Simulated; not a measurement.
# BHF (quartet): one geometry, many settings

Aim: run BHF (quartet) at one geometry under a spread of methods and options, and see what each costs and gives.

The runs use an electronic-structure code, Gaussian basis; the settings change from run to run.

31 further runs of the same task are left out: 12 for a known fault of the program, 8 that didn't finish, 11 set aside as unsound or not needed. Runs told in other sessions of the task aren't counted.

## Step 1: The geometry

The geometry is a PBE0/def2-TZVP stationary point (not a proven minimum) of the parent state, kept for this charge and spin.

3 atoms, charge 0, spin multiplicity 4.

Atoms are counted from 1 here; the program's logs count them from 0.

Bond lengths: B1–F2 1.301 Å, B1–H3 1.206 Å. Angles: F2–B1–H3 121.0°.

## Step 2: CCSD on UHF/cc-pVDZ

in.yaml reads:

```yaml
crystal:
  periodic: [false, false, false]
  atoms:
    - {symbol: B, position_ang: [0.000000, -0.193343, 0.758138]}
    - {symbol: F, position_ang: [0.000000, 0.073312, -0.515115]}
    - {symbol: H, position_ang: [0.000000, 0.691921, 1.577603]}
basis:
  gaussian: {orbitals: cc-pVDZ, fitting: {mean_field: def2-universal-jkfit}}
magnetization: {spin_polarized: true, initial_magnetization: 3}
correlation: {method: ccsd, electrons: all, diis_vectors: 4}
accuracy: high
scf: {lower_state_search: off}
```

Command:

```sh
dft run in.yaml --threads 1 --pin off --events-out ev --progress --plain --max-ram 2393MiB
```

Log, shortened:

```text
Functional definition: HF
  name "HF"
  cite "Fock, Z. Phys. 61, 126 (1930) doi:10.1007/BF01340294"
  parent pbe
[...]
170 factors; integrals over basis functions are off by at most 2.8e-1 eV
[...]
mean field -3386.08500540 eV, -124.4363287776 hartree, gradient 5.5e-8 eV, S^2 3.753418; 0 other end points of the search recorded, 0 dependent functions left out
reference -3386.08500540 eV, -124.4363287776 hartree; 9, 6 occupied and 24, 27 virtual orbitals, 170 factors
second order -6.34211073 eV of doubles, -0.00000000 eV of singles
cycle   1  -6.35576330 eV  change   -1.4e-2 eV  update   7.4e-2
[...]
cycle  30  -6.62997886 eV  change  -7.9e-10 eV  update  5.1e-10
Total energy: -3392.71498426 eV, -124.6799760066 hartree
Checks for a lower state left out: stability, starts, cluster_reference, orbital_swaps, neighbouring_geometries, increment
```

Wall time 0.85 s (1 thread of Arm Neoverse V1, shared host).

From the report: ⟨S²⟩ of the determinant 3.753 (pure quartet: 3.75); correlation -6.6300 eV; T1 0.032; largest double amplitude 0.04.

## Step 3: CCSD on ROHF/def2-SVP

in.yaml reads:

```yaml
crystal:
  periodic: [false, false, false]
  atoms:
    - {symbol: B, position_ang: [0.000000, -0.193343, 0.758138]}
    - {symbol: F, position_ang: [0.000000, 0.073312, -0.515115]}
    - {symbol: H, position_ang: [0.000000, 0.691921, 1.577603]}
basis:
  gaussian: {orbitals: def2-SVP}
magnetization: {spin_polarized: false, initial_magnetization: 3}
correlation: {method: ccsd, electrons: valence}
output: {forces: true}
```

Launched as before.

Log, shortened:

```text
Functional definition: HF
  name "HF"
  cite "Fock, Z. Phys. 61, 126 (1930) doi:10.1007/BF01340294"
  parent pbe
[...]
325 factors; integrals over basis functions are off by at most 9.1e-4 eV
[...]
mean field -3383.26636571 eV, -124.3327456797 hartree, gradient 2.7e-6 eV, S^2 3.750000; 2 other end points of the search recorded, 0 dependent functions left out
[...]
determinant -3383.26636571 eV, -124.3327456797 hartree, with singles and doubles -3389.75298310 eV, -124.5711244718 hartree
determinant -3381.26832318 eV, -124.2593189708 hartree, with singles and doubles -3387.25075167 eV, -124.4791691629 hartree
2 core orbitals not correlated: weight in the atoms' cores, before any rotation towards them, 1.000 or more for the frozen orbitals, at most 0.000 for the correlated occupied ones
reference -3383.26636571 eV, -124.3327456797 hartree; 7, 4 occupied and 24, 27 virtual orbitals, 325 factors
second order -6.17575637 eV of doubles, -0.02562968 eV of singles
cycle   1  -6.49059066 eV  change   -4.0e-3 eV  update   4.2e-3
[...]
cycle  11  -6.49911762 eV  change   -2.3e-6 eV  update   2.0e-6
[...]
Total energy: -3389.76548333 eV, -124.5715838468 hartree
Atom 0 at     0.000000    -0.193343     0.758138 Å, force     0.000000    -6.263783     0.503264 eV/Å
Atom 1 at     0.000000     0.073312    -0.515115 Å, force    -0.000000     1.932012    -2.481884 eV/Å
Atom 2 at     0.000000     0.691921     1.577603 Å, force    -0.000000     4.331771     1.978619 eV/Å
Dipole moment:    -0.000000     0.383082     0.345741 e Å
```

It took 1.8 s on 1 thread of Arm Neoverse V1, shared host.

From the report: correlation -6.4991 eV; T1 0.039; largest double amplitude 0.04.

## Step 4: NEVPT2(3,4)/cc-pVDZ

in.yaml: that of step 3 with these lines changed.

```diff
@@ -7,5 +7,4 @@
 basis:
-  gaussian: {orbitals: def2-SVP}
+  gaussian: {orbitals: cc-pVDZ, fitting: {mean_field: def2-universal-jkfit}}
 magnetization: {spin_polarized: false, initial_magnetization: 3}
-correlation: {method: ccsd, electrons: valence}
-output: {forces: true}
+correlation: {method: sc_nevpt2, electrons: valence, active_space: {window: {electrons: 3, orbitals: 4}}}
```

Same command.

Log:

```text
Functional definition: HF
  name "HF"
  cite "Fock, Z. Phys. 61, 126 (1930) doi:10.1007/BF01340294"
  parent pbe
  exchange = exact_x
  correlation = 0
170 factors; integrals over basis functions are off by at most 2.8e-1 eV
mean field evaluation 1: about -3383.9791 eV, gradient 1.4e1 eV
mean field evaluation 2: about -3385.4826 eV, gradient 5.7e0 eV
mean field evaluation 4: about -3385.9860 eV, gradient 2.7e0 eV
mean field evaluation 8: about -3386.0428 eV, gradient 9.4e-7 eV
mean field evaluation 16: about -3384.7133 eV, gradient 1.2e0 eV
mean field -3386.04281416 eV, -124.4347782783 hartree, gradient 9.4e-7 eV, S^2 3.750000; 2 other end points of the search recorded, 0 dependent functions left out
reference -3386.04281416 eV, -124.4347782783 hartree; 9, 6 occupied and 24, 27 virtual orbitals, 170 factors
state -3386.04281416 eV, -124.4347782783 hartree
state -3386.04281416 eV, -124.4347782783 hartree; corrected -3392.23808614 eV, -124.6624503240 hartree
WARN: 1 active orbitals are nearly empty or full. The corrections depend on them more than the energy does, and are more stable in an active space without them
Total energy: -3392.23808614 eV, -124.6624503240 hartree
```

It took 0.48 s on 1 thread of Arm Neoverse V1, shared host.

From the report: 3 determinants; active occupations 1.00, 1.00, 1.00, 0.00. The report marks this result as in doubt.

## Step 5: MRCISD+Q(relaxed)(5,5)/cc-pVDZ

in.yaml reads:

```yaml
crystal:
  periodic: [false, false, false]
  atoms:
    - {symbol: B, position_ang: [0.000000, -0.193343, 0.758138]}
    - {symbol: F, position_ang: [0.000000, 0.073312, -0.515115]}
    - {symbol: H, position_ang: [0.000000, 0.691921, 1.577603]}
basis:
  gaussian: {orbitals: cc-pVDZ}
magnetization: {spin_polarized: false, initial_magnetization: 3}
correlation: {method: fic_mrcisd_q_relaxed, electrons: valence, active_space: {window: {electrons: 5, orbitals: 5}}}
```

The command is unchanged.

Log, shortened:

```text
Functional definition: HF
  name "HF"
  cite "Fock, Z. Phys. 61, 126 (1930) doi:10.1007/BF01340294"
  parent pbe
[...]
304 factors; integrals over basis functions are off by at most 9.0e-4 eV
[...]
mean field -3386.04411704 eV, -124.4348261580 hartree, gradient 2.3e-6 eV, S^2 3.750000; 2 other end points of the search recorded, 0 dependent functions left out
reference -3386.04411704 eV, -124.4348261580 hartree; 9, 6 occupied and 24, 27 virtual orbitals, 304 factors
state -3386.54659897 eV, -124.4532920285 hartree
contracted CI cycle   1: correlation -0.00000000 eV, -0.0000000000 hartree, residual 2.94e1 eV
contracted CI cycle   2: correlation -5.51737859 eV, -0.2027599234 hartree, residual 5.00e0 eV
contracted CI cycle   3: correlation -5.76493887 eV, -0.2118575958 hartree, residual 1.70e0 eV
contracted CI cycle   4: correlation -5.80203821 eV, -0.2132209715 hartree, residual 7.27e-1 eV
contracted CI cycle   5: correlation -5.81032915 eV, -0.2135256578 hartree, residual 4.36e-1 eV
contracted CI cycle   6: correlation -5.81330284 eV, -0.2136349389 hartree, residual 2.48e-1 eV
contracted CI cycle   7: correlation -5.81427412 eV, -0.2136706328 hartree, residual 1.19e-1 eV
contracted CI cycle   8: correlation -5.81446876 eV, -0.2136777857 hartree, residual 4.88e-2 eV
contracted CI cycle   9: correlation -5.81449940 eV, -0.2136789119 hartree, residual 1.90e-2 eV
contracted CI cycle  10: correlation -5.81450389 eV, -0.2136790766 hartree, residual 7.61e-3 eV
contracted CI cycle  11: correlation -5.81450466 eV, -0.2136791051 hartree, residual 3.67e-3 eV
contracted CI cycle  12: correlation -5.81450485 eV, -0.2136791121 hartree, residual 1.63e-3 eV
contracted CI cycle  13: correlation -5.81450489 eV, -0.2136791134 hartree, residual 6.75e-4 eV
state -3386.54659897 eV, -124.4532920285 hartree; corrected -3392.70238018 eV, -124.6795128153 hartree
Total energy: -3392.70238018 eV, -124.6795128153 hartree
```

Run time: 1.1 s. Hardware: 1 thread of Arm Neoverse V1, shared host.

From the report: 17 determinants; active occupations 1.99, 1.00, 1.00, 1.00, 0.01.

## Step 6: BCCD/6-31++G**

in.yaml reads:

```yaml
crystal:
  periodic: [false, false, false]
  atoms:
    - {symbol: B, position_ang: [0.000000, -0.193343, 0.758138]}
    - {symbol: F, position_ang: [0.000000, 0.073312, -0.515115]}
    - {symbol: H, position_ang: [0.000000, 0.691921, 1.577603]}
basis:
  gaussian: {orbitals: "6-31++G**", fitting: {mean_field: def2-universal-jkfit}}
magnetization: {spin_polarized: true, initial_magnetization: 3}
hamiltonian: {xc: {name: B3LYP}}
correlation: {method: bccd, electrons: outside_noble_gas}
output: {forces: true}
```

Same command.

Log, shortened:

```text
Functional definition: B3LYP
  name "B3LYP"
  cite "Stephens, Devlin, Chabalowski & Frisch, J. Phys. Chem. 98, 11623 (1994) doi:10.1021/j100096a001"
  cite "Becke, Phys. Rev. A 38, 3098 (1988) doi:10.1103/PhysRevA.38.3098"
  cite "Lee, Yang & Parr, Phys. Rev. B 37, 785 (1988) doi:10.1103/PhysRevB.37.785"
  cite "Vosko, Wilk & Nusair, Can. J. Phys. 58, 1200 (1980) doi:10.1139/p80-159"
[...]
170 factors; integrals over basis functions are off by at most 2.5e-1 eV
[...]
mean field -3401.16424818 eV, -124.9904807287 hartree, gradient 6.1e-6 eV, S^2 3.753623; 0 other end points of the search recorded, 0 dependent functions left out
2 core orbitals not correlated: weight in the atoms' cores, before any rotation towards them, 1.000 or more for the frozen orbitals, at most 0.000 for the correlated occupied ones
reference -3385.40152335 eV, -124.4112112754 hartree; 7, 4 occupied and 35, 38 virtual orbitals, 170 factors
second order -6.59076369 eV of doubles, -0.38152977 eV of singles
cycle   1  -6.47663782 eV  change    4.6e-1 eV  update   1.0e-1
[...]
cycle  16  -6.82860839 eV  change   -2.0e-7 eV  update   5.5e-7
WARN: these amplitudes may be one of several solutions (largest doubles amplitude 0.03, level shift 0.17 eV)
[...]
Total energy: -3392.23013174 eV, -124.6621580052 hartree
Atom 0 at     0.000000    -0.193343     0.758138 Å, force     0.000000    -6.215856     0.898641 eV/Å
Atom 1 at     0.000000     0.073312    -0.515115 Å, force    -0.000000     2.009370    -2.722504 eV/Å
Atom 2 at     0.000000     0.691921     1.577603 Å, force     0.000000     4.206487     1.823863 eV/Å
Dipole moment:    -0.000000     0.387403     0.353986 e Å
```

It took 4.2 s on 1 thread of Arm Neoverse V1, shared host.

From the report: ⟨S²⟩ of the determinant 3.754 (pure quartet: 3.75); correlation -6.8286 eV; largest double amplitude 0.03. The report flags that the cluster equations may have other roots.

## Step 7: BCCD(T) on UHF/def2-SVPD

in.yaml reads:

```yaml
crystal:
  periodic: [false, false, false]
  atoms:
    - {symbol: B, position_ang: [0.000000, -0.193343, 0.758138]}
    - {symbol: F, position_ang: [0.000000, 0.073312, -0.515115]}
    - {symbol: H, position_ang: [0.000000, 0.691921, 1.577603]}
basis:
  gaussian: {orbitals: def2-SVPD}
magnetization: {spin_polarized: true, initial_magnetization: 3}
correlation: {method: bccd_t, electrons: outside_noble_gas}
```

Launched as before.

Log, shortened:

```text
Functional definition: HF
  name "HF"
  cite "Fock, Z. Phys. 61, 126 (1930) doi:10.1007/BF01340294"
  parent pbe
[...]
499 factors; integrals over basis functions are off by at most 1.1e-3 eV
[...]
mean field -3383.62016204 eV, -124.3457474547 hartree, gradient 2.1e-6 eV, S^2 3.753014; 3 other end points of the search recorded, 0 dependent functions left out
determinant -3383.62016204 eV, -124.3457474547 hartree, with singles and doubles -3390.29080064 eV, -124.5908889018 hartree
determinant -3381.53220143 eV, -124.2690163177 hartree, with singles and doubles -3387.55711575 eV, -124.4904278353 hartree
determinant -3380.22424918 eV, -124.2209499591 hartree, with singles and doubles -3387.63813210 eV, -124.4934051311 hartree
determinant -3383.62016204 eV, -124.3457474547 hartree, with singles and doubles -3390.32857236 eV, -124.5922769871 hartree
determinant -3381.53220143 eV, -124.2690163177 hartree, with singles and doubles -3387.57735640 eV, -124.4911716654 hartree
determinant -3380.22424918 eV, -124.2209499591 hartree, with singles and doubles -3387.67124212 eV, -124.4946219018 hartree
2 core orbitals not correlated: weight in the atoms' cores, before any rotation towards them, 1.000 or more for the frozen orbitals, at most 0.000 for the correlated occupied ones
reference -3383.62016204 eV, -124.3457474547 hartree; 7, 4 occupied and 42, 45 virtual orbitals, 499 factors
second order -6.45210454 eV of doubles, -0.00000000 eV of singles
cycle   1  -6.67995457 eV  change    2.8e-2 eV  update   1.9e-2
[...]
cycle  10  -6.67977974 eV  change   -9.6e-7 eV  update   1.3e-5
perturbative correction -0.20622855 eV, -0.0075787596 hartree
Total energy: -3390.50617033 eV, -124.5988035920 hartree
```

Wall time 4.8 s (1 thread of Arm Neoverse V1, shared host).

From the report: ⟨S²⟩ of the determinant 3.753 (pure quartet: 3.75); correlation -6.8860 eV; largest double amplitude 0.03.

## Step 8: HF (UHF)/STO-3G

in.yaml: that of step 7 with these lines changed.

```diff
@@ -7,4 +7,6 @@
 basis:
-  gaussian: {orbitals: def2-SVPD}
+  gaussian: {orbitals: STO-3G}
 magnetization: {spin_polarized: true, initial_magnetization: 3}
-correlation: {method: bccd_t, electrons: outside_noble_gas}
+hamiltonian: {xc: hf}
+accuracy: high
+output: {forces: true, orbitals: {seedname: orbitals}}
```

Launched as before.

Log, shortened:

```text
Functional definition: HF
  name "HF"
  cite "Fock, Z. Phys. 61, 126 (1930) doi:10.1007/BF01340294"
  parent pbe
[...]
167 factors; integrals over basis functions are off by at most 3.2e-8 eV
[...]
mean field -3338.44238952 eV, -122.6854949372 hartree, gradient 2.3e-8 eV, S^2 3.750708; 2 other end points of the search recorded, 0 dependent functions left out
[...]
reference -3338.44238952 eV, -122.6854949372 hartree; 9, 6 occupied and 2, 5 virtual orbitals, 167 factors
Total energy: -3338.44238952 eV, -122.6854949372 hartree
Atom 0 at     0.000000    -0.193343     0.758138 Å, force    -0.000000    -3.987476    13.713267 eV/Å
Atom 1 at     0.000000     0.073312    -0.515115 Å, force     0.000000     3.983233   -11.431575 eV/Å
Atom 2 at     0.000000     0.691921     1.577603 Å, force     0.000000     0.004243    -2.281692 eV/Å
Dipole moment:     0.000000     0.069204    -0.558874 e Å
```

It took 0.12 s on 1 thread of Arm Neoverse V1, shared host.

From the report: ⟨S²⟩ of the determinant 3.751 (pure quartet: 3.75).

## Step 9: MP2 on ROHF/cc-pVDZ

in.yaml reads:

```yaml
crystal:
  periodic: [false, false, false]
  atoms:
    - {symbol: B, position_ang: [0.000000, -0.193343, 0.758138]}
    - {symbol: F, position_ang: [0.000000, 0.073312, -0.515115]}
    - {symbol: H, position_ang: [0.000000, 0.691921, 1.577603]}
basis:
  gaussian: {orbitals: cc-pVDZ}
magnetization: {spin_polarized: false, initial_magnetization: 3}
correlation: {method: mp2, electrons: outside_noble_gas}
accuracy: high
scf: {lower_state_search: full}
output: {forces: true}
```

The command is unchanged.

Log, shortened:

```text
Functional definition: HF
  name "HF"
  cite "Fock, Z. Phys. 61, 126 (1930) doi:10.1007/BF01340294"
  parent pbe
[...]
642 factors; integrals over basis functions are off by at most 3.3e-9 eV
[...]
mean field -3386.04418856 eV, -124.4348287864 hartree, gradient 2.8e-8 eV, S^2 3.750000; 7 other end points of the search recorded, 0 dependent functions left out
[...]
2 core orbitals not correlated: weight in the atoms' cores, before any rotation towards them, 1.000 or more for the frozen orbitals, at most 0.000 for the correlated occupied ones
reference -3386.04418856 eV, -124.4348287864 hartree; 7, 4 occupied and 24, 27 virtual orbitals, 642 factors
second order -6.23838047 eV of doubles, -0.02621651 eV of singles
[...]
Total energy: -3392.30878554 eV, -124.6650484791 hartree
Atom 0 at     0.000000    -0.193343     0.758138 Å, force     0.000000    -6.568940     0.634410 eV/Å
Atom 1 at     0.000000     0.073312    -0.515115 Å, force    -0.000000     1.959626    -2.980383 eV/Å
Atom 2 at     0.000000     0.691921     1.577603 Å, force    -0.000000     4.609314     2.345973 eV/Å
Dipole moment:     0.000000     0.365459     0.363208 e Å
```

Wall time 0.94 s (1 thread of Arm Neoverse V1, shared host).

## Step 10: CCSDT on UHF/def2-mTZVP

in.yaml reads:

```yaml
crystal:
  periodic: [false, false, false]
  atoms:
    - {symbol: B, position_ang: [0.000000, -0.193343, 0.758138]}
    - {symbol: F, position_ang: [0.000000, 0.073312, -0.515115]}
    - {symbol: H, position_ang: [0.000000, 0.691921, 1.577603]}
basis:
  gaussian: {orbitals: def2-mTZVP}
magnetization: {spin_polarized: true, initial_magnetization: 3}
correlation: {method: ccsdt, electrons: outside_noble_gas}
scf: {omitted_lower_state_checks: [cluster_reference]}
```

Same command.

Log, shortened:

```text
Functional definition: HF
  name "HF"
  cite "Fock, Z. Phys. 61, 126 (1930) doi:10.1007/BF01340294"
  parent pbe
[...]
654 factors; integrals over basis functions are off by at most 2.0e-7 eV
[...]
mean field -3387.33564247 eV, -124.4822888423 hartree, gradient 3.9e-6 eV, S^2 3.753278; 5 other end points of the search recorded, 0 dependent functions left out
2 core orbitals not correlated: weight in the atoms' cores, before any rotation towards them, 1.000 or more for the frozen orbitals, at most 0.000 for the correlated occupied ones
reference -3387.33564247 eV, -124.4822888423 hartree; 7, 4 occupied and 32, 35 virtual orbitals, 654 factors
second order -6.38535975 eV of doubles, -0.00000000 eV of singles
cycle   1  -6.29167605 eV  change    9.4e-2 eV  update   8.3e-2
[...]
cycle  22  -6.76777767 eV  change   -7.3e-7 eV  update   3.0e-7
Total energy: -3394.10342014 eV, -124.7310000843 hartree
Checks for a lower state left out: cluster_reference
```

Wall time 15 s (1 thread of Arm Neoverse V1, shared host).

From the report: ⟨S²⟩ of the determinant 3.753 (pure quartet: 3.75); correlation -6.7678 eV; T1 0.036; largest double amplitude 0.04.

## Step 11: All runs side by side

Where basis and cores are those of an earlier UCCSDT(Q)/cc-pVDZ run (-3392.7924 eV), and the records show the same count of frozen orbitals and kind of state, the miss against it is given; a blank cell means that this couldn't be shown. † marks a result that the program doubts.

```
                               level         correlated  functions  energy (eV)  from UCCSDT(Q) (meV)    time
                 CCSD on UHF/cc-pVDZ                all         33   -3392.7150                        0.85 s
               CCSD on ROHF/def2-SVP            valence         33   -3389.7655                         1.8 s
               NEVPT2(3,4)/cc-pVDZ †            valence         33   -3392.2381                        0.48 s
      MRCISD+Q(relaxed)(5,5)/cc-pVDZ            valence         33   -3392.7024                         1.1 s
BCCD/6-31++G** (on B3LYP orbitals) †  outside noble gas         44   -3392.2301                         4.2 s
            BCCD(T) on UHF/def2-SVPD  outside noble gas         51   -3390.5062                         4.8 s
                     HF (UHF)/STO-3G                            11   -3338.4424                        0.12 s
                 MP2 on ROHF/cc-pVDZ  outside noble gas         33   -3392.3088                 483.6  0.94 s
             CCSDT on UHF/def2-mTZVP  outside noble gas         41   -3394.1034                          15 s
```

## Step 12: Outcome

| quantity | value |
| --- | --- |
| runs | 9 |
| quickest | HF (UHF)/STO-3G, 0.12 s |
| slowest | CCSDT on UHF/def2-mTZVP, 15 s |

What this shows: Total energies in different bases, with other cores or another treatment of relativity can't be set against each other. CCSDT on UHF/def2-mTZVP took 121 times as long as HF (UHF)/STO-3G; the jobs differ in more than the method.
